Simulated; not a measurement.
# Al2H (doublet): inputs that go wrong at a displaced geometry (v1)

2 inputs are run for Al2H (doublet) as typed; the log has to tell whether the result can be used and what must change.

Method: the settings change from run to run; program: unnamed code, Gaussian basis.

## 1. What is computed

The geometry is a PBE0/def2-TZVP stationary point (not a proven minimum) with its atoms shifted at random (size 0.040 Å).

3 atoms, charge 0, spin multiplicity 2.

Atoms are counted from 1 here; the program's logs count them from 0.

Bond lengths: Al1–Al2 2.688 Å, Al1–H3 1.567 Å. Angles: Al2–Al1–H3 177.9°.

## 2. Input 1

in.yaml

```yaml
crystal:
  periodic: [false, false, false]
  atoms:
    - {symbol: Al, position_ang: [-0.015433, -0.009008, 0.374209]}
    - {symbol: Al, position_ang: [-0.016266, -0.025151, -2.313882]}
    - {symbol: H, position_ang: [0.031698, 0.034159, 1.939673]}
basis:
  gaussian: {orbitals: 6-31G}
magnetization: {spin_polarized: false, initial_magnetization: 1}
correlation: {method: sc_nevpt2, electrons: outside_noble_gas, active_space: {window: {electrons: 5, orbitals: 7}, states: [{multiplicity: 2, weights: [1, 1, 0.5, 1]}, {multiplicity: 4, weights: [1]}], root: 0}}
accuracy: high
output: {forces: true}
```

The run is started by

```
$ dft run in.yaml --threads 1 --pin off --events-out ev --progress --plain --max-ram 2393MiB
```

The program printed:

```text
Functional definition: HF
  name "HF"
  cite "Fock, Z. Phys. 61, 126 (1930) doi:10.1007/BF01340294"
  parent pbe
  exchange = exact_x
  correlation = 0
565 factors; integrals over basis functions are off by at most 3.8e-9 eV
mean field evaluation 1: about -13177.8618 eV, gradient 6.2e0 eV
mean field evaluation 2: about -13177.8649 eV, gradient 6.3e0 eV
mean field evaluation 4: about -13178.2644 eV, gradient 7.7e-1 eV
mean field evaluation 8: about -13178.2864 eV, gradient 2.5e-2 eV
mean field evaluation 16: about -13178.2867 eV, gradient 5.5e-2 eV
mean field evaluation 32: about -13178.2868 eV, gradient 4.3e-4 eV
mean field evaluation 64: about -13178.2864 eV, gradient 3.5e-1 eV
mean field -13178.28677272 eV, -484.2931063338 hartree, gradient 3.3e-8 eV, S^2 0.750000; 8 other end points of the search recorded, 0 dependent functions left out
reference -13178.28677272 eV, -484.2931063338 hartree; 14, 13 occupied and 14, 15 virtual orbitals, 565 factors
state -13179.41739147 eV, -484.3346558064 hartree
state -13179.41737558 eV, -484.3346552226 hartree
state -13177.97143054 eV, -484.2815177223 hartree
state -13177.97142937 eV, -484.2815176793 hartree
state -13179.41737558 eV, -484.3346552226 hartree; corrected -13180.18997082 eV, -484.3630475738 hartree
state -13179.41739147 eV, -484.3346558064 hartree; corrected -13180.18995484 eV, -484.3630469868 hartree
state -13177.97143054 eV, -484.2815177223 hartree; corrected -13178.68370337 eV, -484.3076932661 hartree
state -13177.97142937 eV, -484.2815176793 hartree; corrected -13178.68370220 eV, -484.3076932231 hartree
state -13178.87527946 eV, -484.3147335577 hartree
state -13178.87527946 eV, -484.3147335577 hartree; corrected -13179.56658007 eV, -484.3401383864 hartree
an earlier search ended where averaged states of different weights were degenerate, so these states were given the mean of their weights and the orbitals were optimised with it
the calculation of the forces begins
Error: the states of a degenerate level are corrected as a mixture or, around a root, unlike, which has no forces
```

Run time: 3.5 s. Hardware: 1 thread of Intel Xeon Platinum 8375C at 2.90GHz, shared host.

Diagnosis: The run stopped with an error. It says: «the states of a degenerate level are corrected as a mixture or, around a root, unlike, which has no forces». 

## 3. Input 2

in.yaml

```yaml
crystal:
  periodic: [false, false, false]
  atoms:
    - {symbol: Al, position_ang: [-0.015433, -0.009008, 0.374209]}
    - {symbol: Al, position_ang: [-0.016266, -0.025151, -2.313882]}
    - {symbol: H, position_ang: [0.031698, 0.034159, 1.939673]}
basis:
  gaussian: {orbitals: 6-31G}
magnetization: {spin_polarized: false, initial_magnetization: 1}
correlation: {method: fic_mrcisd_q, electrons: all}
```

The command is unchanged.

The program printed:

```text
Error: this correlation method needs an active space: name one as the reference
```

It took 0.03 s on 1 thread of Intel Xeon Platinum 8375C at 2.90GHz, shared host.

**Diagnosis.** The run was refused. This method needs an active space and has none. Fix: add an active_space block.

## 4. Summary

```csv
input,level,ended,cause,time
1,"NEVPT2(5,7)/6-31G",stopped by an error,"the states of a degenerate level are corrected as a mixture or, around a root, unlike, which has no forces",3.5 s
2,'fic_mrcisd_q'/6-31G,refused,this method needs an active space and has none,0.03 s
```

1 stopped by an error, 1 refused.
